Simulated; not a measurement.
# AlP+ (doublet): correlated methods under varied settings at distance Al1–P2 = 3.336 Å

What do other methods and options give for AlP+ (doublet) at this geometry, and how long do they take?

Program: an electronic-structure code, Gaussian basis. Level of theory: the settings change from run to run. These are calculated values, not measurements.

22 further runs of the same task are left out: 8 for a known fault of the program, 1 for a mislabelled method, 9 that didn't finish, 4 set aside as unsound or not needed.

### Step 1. What is computed

The geometry derives from a PBE0/def2-TZVP stationary point (not a proven minimum). One bond is set to the value named and the two fragments are kept rigid.

2 atoms, charge 1, spin multiplicity 2.

Atoms are counted from 1 here; the program's logs count them from 0.

No contacts short enough for the rule that draws bonds.

### Step 2. CISDT/6-31G

File in.yaml:

```yaml
crystal:
  periodic: [false, false, false]
  atoms:
    - {symbol: Al, position_ang: [0.000000, 0.000000, 0.000000]}
    - {symbol: P, position_ang: [0.000000, 0.000000, 3.336000]}
basis:
  gaussian: {orbitals: 6-31G}
total_charge: 1
magnetization: {spin_polarized: false, initial_magnetization: 1}
correlation: {active_space: {ras: {orbitals: [3, 1, 12], electrons: 7, max_holes: 3, max_particles: 3}, fixed_orbitals: true}}
scf: {lower_state_search: off}
output: {forces: true}
```

Launch:

```console
dft run in.yaml --threads 1 --pin off --events-out ev --progress --plain --max-ram 2393MiB
```

What it wrote:

```text
Functional definition: HF
  name "HF"
  cite "Fock, Z. Phys. 61, 126 (1930) doi:10.1007/BF01340294"
  parent pbe
  exchange = exact_x
  correlation = 0
these checks for a lower state are left out or cut short: starts, cluster_reference, orbital_swaps, neighbouring_geometries, increment
278 factors; integrals over basis functions are off by at most 1.2e-4 eV
mean field evaluation 1: about -15841.5022 eV, gradient 1.5e1 eV
mean field evaluation 2: about -15841.5032 eV, gradient 1.5e1 eV
mean field evaluation 4: about -15843.0782 eV, gradient 6.5e0 eV
mean field evaluation 8: about -15843.5143 eV, gradient 2.6e-1 eV
mean field evaluation 16: about -15843.5882 eV, gradient 5.9e-1 eV
mean field evaluation 32: about -15843.8172 eV, gradient 1.5e0 eV
mean field -15844.29020568 eV, -582.2669254132 hartree, gradient 1.7e-6 eV, S^2 0.750000; 2 other end points of the search recorded, 0 dependent functions left out
reference -15844.29020568 eV, -582.2669254132 hartree; 14, 13 occupied and 12, 13 virtual orbitals, 278 factors
state -15846.19602683 eV, -582.3369630487 hartree
the calculation of the forces begins
Total energy: -15846.19602683 eV, -582.3369630487 hartree
Atom 0 at     0.000000     0.000000     0.000000 Å, force     0.000000     0.000000     0.072556 eV/Å
Atom 1 at     0.000000     0.000000     3.336000 Å, force    -0.000000    -0.000000    -0.072556 eV/Å
Dipole moment:     0.000000     0.000000    -1.017728 e Å
Checks for a lower state left out: starts, cluster_reference, orbital_swaps, neighbouring_geometries, increment
```

It took 1.3 s on 1 thread of Arm Neoverse V1, shared host.

From the report: 10,597 determinants.

### Step 3. MRCISD+Q(relaxed)(3,5)/6-31G

File in.yaml:

```yaml
crystal:
  periodic: [false, false, false]
  atoms:
    - {symbol: Al, position_ang: [0.000000, 0.000000, 0.000000]}
    - {symbol: P, position_ang: [0.000000, 0.000000, 3.336000]}
basis:
  gaussian: {orbitals: 6-31G}
total_charge: 1
magnetization: {spin_polarized: false, initial_magnetization: 1}
correlation: {method: fic_mrcisd_q_relaxed, electrons: outside_noble_gas, active_space: {window: {electrons: 3, orbitals: 5}}}
```

Launched as before.

What it wrote:

```text
Functional definition: HF
  name "HF"
  cite "Fock, Z. Phys. 61, 126 (1930) doi:10.1007/BF01340294"
  parent pbe
  exchange = exact_x
  correlation = 0
278 factors; integrals over basis functions are off by at most 1.2e-4 eV
mean field evaluation 1: about -15841.5022 eV, gradient 1.5e1 eV
mean field evaluation 2: about -15841.5032 eV, gradient 1.5e1 eV
mean field evaluation 4: about -15843.0782 eV, gradient 6.5e0 eV
mean field evaluation 8: about -15843.5143 eV, gradient 2.6e-1 eV
mean field evaluation 16: about -15843.5882 eV, gradient 5.9e-1 eV
mean field evaluation 32: about -15843.8172 eV, gradient 1.5e0 eV
mean field evaluation 64: about -15843.8465 eV, gradient 1.6e-1 eV
mean field evaluation 96: about -15844.2859 eV, gradient 8.6e-1 eV
mean field evaluation 128: about -15843.8466 eV, gradient 7.9e-2 eV
mean field evaluation 160: about -15844.2902 eV, gradient 1.7e-6 eV
mean field -15844.29020568 eV, -582.2669254132 hartree, gradient 1.7e-6 eV, S^2 0.750000; 15 other end points of the search recorded, 0 dependent functions left out
reference -15844.29020568 eV, -582.2669254132 hartree; 14, 13 occupied and 12, 13 virtual orbitals, 278 factors
state -15845.25183932 eV, -582.3022647975 hartree
contracted CI cycle   1: correlation 0.00000000 eV, 0.0000000000 hartree, residual 5.38e0 eV
contracted CI cycle   2: correlation -0.92905478 eV, -0.0341421334 hartree, residual 1.02e0 eV
contracted CI cycle   3: correlation -0.97959471 eV, -0.0359994417 hartree, residual 4.61e-1 eV
contracted CI cycle   4: correlation -0.99311938 eV, -0.0364964640 hartree, residual 3.38e-1 eV
contracted CI cycle   5: correlation -1.00103649 eV, -0.0367874125 hartree, residual 2.64e-1 eV
contracted CI cycle   6: correlation -1.00619616 eV, -0.0369770268 hartree, residual 2.19e-1 eV
contracted CI cycle   7: correlation -1.01068226 eV, -0.0371418878 hartree, residual 1.86e-1 eV
contracted CI cycle   8: correlation -1.01253536 eV, -0.0372099883 hartree, residual 8.96e-2 eV
contracted CI cycle   9: correlation -1.01283969 eV, -0.0372211719 hartree, residual 2.95e-2 eV
contracted CI cycle  10: correlation -1.01287562 eV, -0.0372224923 hartree, residual 1.22e-2 eV
contracted CI cycle  11: correlation -1.01288268 eV, -0.0372227521 hartree, residual 5.38e-3 eV
contracted CI cycle  12: correlation -1.01288417 eV, -0.0372228069 hartree, residual 2.85e-3 eV
contracted CI cycle  13: correlation -1.01288469 eV, -0.0372228259 hartree, residual 1.79e-3 eV
contracted CI cycle  14: correlation -1.01288486 eV, -0.0372228320 hartree, residual 9.41e-4 eV
state -15845.25183932 eV, -582.3022647975 hartree; corrected -15846.34295316 eV, -582.3423624915 hartree
state -15844.78499825 eV, -582.2851087047 hartree
contracted CI cycle   1: correlation 0.00000000 eV, 0.0000000000 hartree, residual 5.89e0 eV
contracted CI cycle   2: correlation -1.36292497 eV, -0.0500865690 hartree, residual 1.76e0 eV
contracted CI cycle   3: correlation -1.47453044 eV, -0.0541879941 hartree, residual 6.00e-1 eV
contracted CI cycle   4: correlation -1.48716101 eV, -0.0546521590 hartree, residual 2.48e-1 eV
contracted CI cycle   5: correlation -1.48967950 eV, -0.0547447118 hartree, residual 1.24e-1 eV
contracted CI cycle   6: correlation -1.49021804 eV, -0.0547645028 hartree, residual 5.07e-2 eV
contracted CI cycle   7: correlation -1.49032185 eV, -0.0547683179 hartree, residual 2.28e-2 eV
contracted CI cycle   8: correlation -1.49034068 eV, -0.0547690099 hartree, residual 9.29e-3 eV
contracted CI cycle   9: correlation -1.49034530 eV, -0.0547691797 hartree, residual 4.68e-3 eV
contracted CI cycle  10: correlation -1.49034630 eV, -0.0547692163 hartree, residual 2.17e-3 eV
contracted CI cycle  11: correlation -1.49034653 eV, -0.0547692249 hartree, residual 9.91e-4 eV
state -15844.78499825 eV, -582.2851087047 hartree; corrected -15846.39115973 eV, -582.3441340502 hartree
state -15844.78499825 eV, -582.2851087047 hartree; corrected -15846.39115973 eV, -582.3441340502 hartree
the orbitals are reached from a further start. From the first start the search ends at -15845.25177179 eV, -582.3022623159 hartree
WARN: the results are in doubt because another end's mean lies 0.467 eV lower, and its corrected mean 0.048 eV higher
Total energy: -15846.39115973 eV, -582.3441340502 hartree
In doubt: another end's mean lies 0.467 eV lower, and its corrected mean 0.048 eV higher
```

Wall time 2.9 s (1 thread of Arm Neoverse V1, shared host).

From the report: 24 determinants; active occupations 1.67, 1.00, 0.31, 0.01, 0.00. Mind the lines of doubt at the end of the log.

### Step 4. BCCD(T) on ROHF/cc-pVDZ

File in.yaml:

```yaml
crystal:
  periodic: [false, false, false]
  atoms:
    - {symbol: Al, position_ang: [0.000000, 0.000000, 0.000000]}
    - {symbol: P, position_ang: [0.000000, 0.000000, 3.336000]}
basis:
  gaussian: {orbitals: cc-pVDZ}
total_charge: 1
magnetization: {spin_polarized: false, initial_magnetization: 1}
correlation: {method: bccd_t, electrons: outside_noble_gas}
scf: {lower_state_search: off}
```

The command is unchanged.

What it wrote:

```text
Functional definition: HF
  name "HF"
  cite "Fock, Z. Phys. 61, 126 (1930) doi:10.1007/BF01340294"
  parent pbe
  exchange = exact_x
  correlation = 0
these checks for a lower state are left out or cut short: stability, starts, cluster_reference, orbital_swaps, neighbouring_geometries, increment
374 factors; integrals over basis functions are off by at most 6.0e-4 eV
mean field evaluation 1: about -15842.6751 eV, gradient 1.5e1 eV
mean field evaluation 2: about -15842.6937 eV, gradient 1.5e1 eV
mean field evaluation 4: about -15844.1472 eV, gradient 6.5e0 eV
mean field evaluation 8: about -15844.5566 eV, gradient 1.0e0 eV
mean field evaluation 16: about -15844.5670 eV, gradient 1.2e-6 eV
mean field -15844.56700029 eV, -582.2770974276 hartree, gradient 1.2e-6 eV, S^2 0.750000; 0 other end points of the search recorded, 0 dependent functions left out
10 core orbitals not correlated: weight in the atoms' cores, before any rotation towards them, 1.000 or more for the frozen orbitals, at most 0.000 for the correlated occupied ones
reference -15844.56700029 eV, -582.2770974276 hartree; 4, 3 occupied and 22, 23 virtual orbitals, 374 factors
second order -2.68767076 eV of doubles, -0.06745719 eV of singles
cycle   1  -3.42146984 eV  change   -6.7e-1 eV  update   8.5e-2
cycle   2  -3.73099208 eV  change   -3.1e-1 eV  update   4.5e-2
cycle   3  -3.77571197 eV  change   -4.5e-2 eV  update   2.9e-2
cycle   4  -3.80276251 eV  change   -2.7e-2 eV  update   2.5e-2
cycle   5  -3.87984270 eV  change   -7.7e-2 eV  update   2.3e-2
cycle   6  -3.93871058 eV  change   -5.9e-2 eV  update   1.6e-2
cycle   7  -3.95698151 eV  change   -1.8e-2 eV  update   1.1e-2
cycle   8  -3.99293042 eV  change   -3.6e-2 eV  update   8.0e-3
cycle   9  -4.00202385 eV  change   -9.1e-3 eV  update   5.0e-3
cycle  10  -4.00374300 eV  change   -1.7e-3 eV  update   2.4e-3
cycle  11  -4.00792841 eV  change   -4.2e-3 eV  update   1.4e-3
cycle  12  -4.00599245 eV  change    1.9e-3 eV  update   7.0e-4
cycle  13  -4.00734696 eV  change   -1.4e-3 eV  update   3.5e-4
cycle  14  -4.00706854 eV  change    2.8e-4 eV  update   1.7e-4
cycle  15  -4.00710783 eV  change   -3.9e-5 eV  update   9.8e-5
cycle  16  -4.00705999 eV  change    4.8e-5 eV  update   5.8e-5
cycle  17  -4.00703046 eV  change    3.0e-5 eV  update   3.1e-5
cycle  18  -4.00704919 eV  change   -1.9e-5 eV  update   1.7e-5
cycle  19  -4.00704711 eV  change    2.1e-6 eV  update   8.9e-6
cycle  20  -4.00705007 eV  change   -3.0e-6 eV  update   4.9e-6
perturbative correction -0.42997755 eV, -0.0158013837 hartree
Total energy: -15849.00402792 eV, -582.4401551853 hartree
Checks for a lower state left out: stability, starts, cluster_reference, orbital_swaps, neighbouring_geometries, increment
```

Wall time 0.76 s (1 thread of Arm Neoverse V1, shared host).

From the report: correlation -4.4370 eV; largest double amplitude 0.49.

### Step 5. CCSDT on UHF/STO-3G

File in.yaml:

```yaml
crystal:
  periodic: [false, false, false]
  atoms:
    - {symbol: Al, position_ang: [0.000000, 0.000000, 0.000000]}
    - {symbol: P, position_ang: [0.000000, 0.000000, 3.336000]}
basis:
  gaussian: {orbitals: STO-3G}
total_charge: 1
magnetization: {spin_polarized: true, initial_magnetization: 1}
correlation: {method: ccsdt, electrons: outside_noble_gas}
accuracy: high
```

Launched as before.

What it wrote:

```text
Functional definition: HF
  name "HF"
  cite "Fock, Z. Phys. 61, 126 (1930) doi:10.1007/BF01340294"
  parent pbe
  exchange = exact_x
  correlation = 0
276 factors; integrals over basis functions are off by at most 3.7e-9 eV
mean field evaluation 1: about -15662.6264 eV, gradient 8.0e0 eV
mean field evaluation 2: about -15662.6316 eV, gradient 8.0e0 eV
mean field evaluation 4: about -15663.5312 eV, gradient 2.0e-1 eV
mean field evaluation 8: about -15663.5318 eV, gradient 7.1e-6 eV
mean field evaluation 16: about -15663.5318 eV, gradient 8.4e-5 eV
mean field evaluation 32: about -15665.5507 eV, gradient 7.4e-2 eV
mean field evaluation 64: about -15663.5260 eV, gradient 4.3e-2 eV
mean field evaluation 96: about -15665.5270 eV, gradient 6.2e-9 eV
mean field evaluation 128: about -15664.5949 eV, gradient 1.4e0 eV
mean field evaluation 160: about -15665.5270 eV, gradient 1.4e-5 eV
mean field evaluation 192: about -15664.3651 eV, gradient 1.7e-6 eV
mean field evaluation 224: about -15664.1988 eV, gradient 1.9e0 eV
mean field evaluation 256: about -15664.3647 eV, gradient 9.9e-2 eV
mean field evaluation 288: about -15663.4915 eV, gradient 9.9e-1 eV
mean field evaluation 320: about -15665.5273 eV, gradient 3.8e-2 eV
mean field evaluation 352: about -15663.8654 eV, gradient 1.4e0 eV
mean field evaluation 384: about -15662.0643 eV, gradient 8.7e-3 eV
mean field evaluation 416: about -15660.2358 eV, gradient 4.2e-2 eV
mean field evaluation 448: about -15659.7477 eV, gradient 9.9e-2 eV
mean field evaluation 480: about -15659.6289 eV, gradient 2.0e-3 eV
mean field evaluation 512: about -15658.6063 eV, gradient 6.0e0 eV
mean field evaluation 544: about -15664.8659 eV, gradient 4.3e0 eV
mean field evaluation 576: about -15656.9777 eV, gradient 5.9e0 eV
mean field evaluation 608: about -15659.4851 eV, gradient 5.1e0 eV
mean field evaluation 640: about -15665.5199 eV, gradient 1.1e0 eV
mean field evaluation 672: about -15664.3651 eV, gradient 7.4e-3 eV
mean field evaluation 704: about -15663.9015 eV, gradient 8.6e-4 eV
mean field evaluation 736: about -15663.5277 eV, gradient 2.8e-1 eV
mean field evaluation 768: about -15665.5710 eV, gradient 5.0e-3 eV
mean field evaluation 800: about -15664.3650 eV, gradient 3.4e-2 eV
mean field evaluation 832: about -15663.5326 eV, gradient 8.5e-3 eV
mean field evaluation 864: about -15662.0835 eV, gradient 2.9e-2 eV
mean field -15665.57065577 eV, -575.6991030945 hartree, gradient 8.8e-9 eV, S^2 1.758155; 19 other end points of the search recorded, 0 dependent functions left out
determinant -15665.57065577 eV, -575.6991030945 hartree, with singles and doubles -15665.20772824 eV, -575.6857657538 hartree
determinant -15665.52703396 eV, -575.6975000226 hartree, with singles and doubles -15665.60139315 eV, -575.7002326723 hartree
determinant -15664.36507381 eV, -575.6547987747 hartree, with singles and doubles -15665.91194797 eV, -575.7116453514 hartree
determinant -15663.90153992 eV, -575.6377642182 hartree, with singles and doubles -15665.46262166 eV, -575.6951329142 hartree
determinant -15663.53182814 eV, -575.6241775610 hartree, with singles and doubles -15664.80309976 eV, -575.6708959314 hartree
determinant -15662.08991110 eV, -575.5711880872 hartree, with singles and doubles -15663.07856692 eV, -575.6075205182 hartree
determinant -15662.08343972 eV, -575.5709502684 hartree, with singles and doubles -15663.53371542 eV, -575.6242469171 hartree
determinant -15665.57065577 eV, -575.6991030945 hartree, with singles and doubles -15665.83546681 eV, -575.7088347207 hartree
determinant -15665.52703396 eV, -575.6975000226 hartree, with singles and doubles -15665.76103878 eV, -575.7060995410 hartree
determinant -15664.36507381 eV, -575.6547987747 hartree, with singles and doubles -15665.95093803 eV, -575.7130782098 hartree
determinant -15663.90153992 eV, -575.6377642182 hartree, with singles and doubles -15665.75947852 eV, -575.7060422024 hartree
10 core orbitals not correlated: weight in the atoms' cores, before any rotation towards them, 1.000 or more for the frozen orbitals, at most 0.000 for the correlated occupied ones
reference -15664.36507381 eV, -575.6547987747 hartree; 4, 3 occupied and 4, 5 virtual orbitals, 276 factors
second order -0.86223969 eV of doubles, -0.00000000 eV of singles
cycle   1  -1.21418429 eV  change   -3.5e-1 eV  update   7.2e-2
cycle   2  -1.45059150 eV  change   -2.4e-1 eV  update   3.5e-2
cycle   3  -1.48778613 eV  change   -3.7e-2 eV  update   2.0e-2
cycle   4  -1.50019781 eV  change   -1.2e-2 eV  update   1.6e-2
cycle   5  -1.53260689 eV  change   -3.2e-2 eV  update   1.6e-2
cycle   6  -1.57823546 eV  change   -4.6e-2 eV  update   1.1e-2
cycle   7  -1.58917884 eV  change   -1.1e-2 eV  update   6.2e-3
cycle   8  -1.59284291 eV  change   -3.7e-3 eV  update   4.2e-3
cycle   9  -1.59858835 eV  change   -5.7e-3 eV  update   4.0e-3
cycle  10  -1.60029803 eV  change   -1.7e-3 eV  update   1.6e-3
cycle  11  -1.60065094 eV  change   -3.5e-4 eV  update   1.4e-3
cycle  12  -1.60066681 eV  change   -1.6e-5 eV  update   2.1e-3
cycle  13  -1.60034194 eV  change    3.2e-4 eV  update   1.0e-3
cycle  14  -1.60034992 eV  change   -8.0e-6 eV  update   3.4e-4
cycle  15  -1.60036419 eV  change   -1.4e-5 eV  update   1.9e-4
cycle  16  -1.60039627 eV  change   -3.2e-5 eV  update   1.1e-4
cycle  17  -1.60040051 eV  change   -4.2e-6 eV  update   6.9e-5
cycle  18  -1.60039760 eV  change    2.9e-6 eV  update   2.3e-5
cycle  19  -1.60039698 eV  change    6.2e-7 eV  update   2.9e-5
cycle  20  -1.60039618 eV  change    8.0e-7 eV  update   1.8e-5
cycle  21  -1.60039793 eV  change   -1.8e-6 eV  update   1.3e-5
cycle  22  -1.60040028 eV  change   -2.4e-6 eV  update   1.2e-5
cycle  23  -1.60040120 eV  change   -9.1e-7 eV  update   4.9e-6
cycle  24  -1.60040241 eV  change   -1.2e-6 eV  update   2.4e-6
cycle  25  -1.60040274 eV  change   -3.3e-7 eV  update   9.5e-7
cycle  26  -1.60040294 eV  change   -2.0e-7 eV  update   6.7e-7
cycle  27  -1.60040285 eV  change    9.2e-8 eV  update   1.0e-6
cycle  28  -1.60040278 eV  change    6.6e-8 eV  update   2.4e-7
cycle  29  -1.60040278 eV  change  -1.6e-10 eV  update   2.0e-7
cycle  30  -1.60040280 eV  change   -1.4e-8 eV  update   1.3e-7
cycle  31  -1.60040282 eV  change   -2.7e-8 eV  update   6.8e-8
cycle  32  -1.60040286 eV  change   -3.6e-8 eV  update   4.8e-8
cycle  33  -1.60040289 eV  change   -2.6e-8 eV  update   3.7e-8
cycle  34  -1.60040291 eV  change   -2.0e-8 eV  update   5.5e-8
cycle  35  -1.60040291 eV  change   -5.8e-9 eV  update   7.9e-8
cycle  36  -1.60040292 eV  change   -7.9e-9 eV  update   2.2e-8
cycle  37  -1.60040292 eV  change   -2.0e-9 eV  update   1.1e-8
cycle  38  -1.60040293 eV  change   -6.7e-9 eV  update   1.2e-8
cycle  39  -1.60040294 eV  change   -7.2e-9 eV  update   8.3e-9
cycle  40  -1.60040294 eV  change   -3.5e-9 eV  update   7.8e-9
cycle  41  -1.60040294 eV  change   -1.7e-9 eV  update   5.8e-9
cycle  42  -1.60040294 eV  change  -1.5e-10 eV  update   2.9e-9
cycle  43  -1.60040294 eV  change  -2.2e-10 eV  update   2.8e-9
cycle  44  -1.60040294 eV  change  -9.0e-10 eV  update   3.2e-9
cycle  45  -1.60040294 eV  change   -1.2e-9 eV  update   7.7e-9
cycle  46  -1.60040294 eV  change   -1.1e-9 eV  update   6.6e-9
cycle  47  -1.60040295 eV  change   -1.2e-9 eV  update   1.3e-9
cycle  48  -1.60040295 eV  change  -3.7e-10 eV  update   1.1e-9
cycle  49  -1.60040295 eV  change  -5.8e-10 eV  update   1.1e-9
cycle  50  -1.60040295 eV  change  -2.4e-10 eV  update  7.8e-10
Total energy: -15665.96547676 eV, -575.7136124982 hartree
```

It took 2.1 s on 1 thread of Arm Neoverse V1, shared host.

From the report: ⟨S²⟩ of the determinant 0.753 (pure doublet: 0.75); correlation -1.6004 eV; T1 0.004; largest double amplitude 0.31.

[end of part 1 of 2]
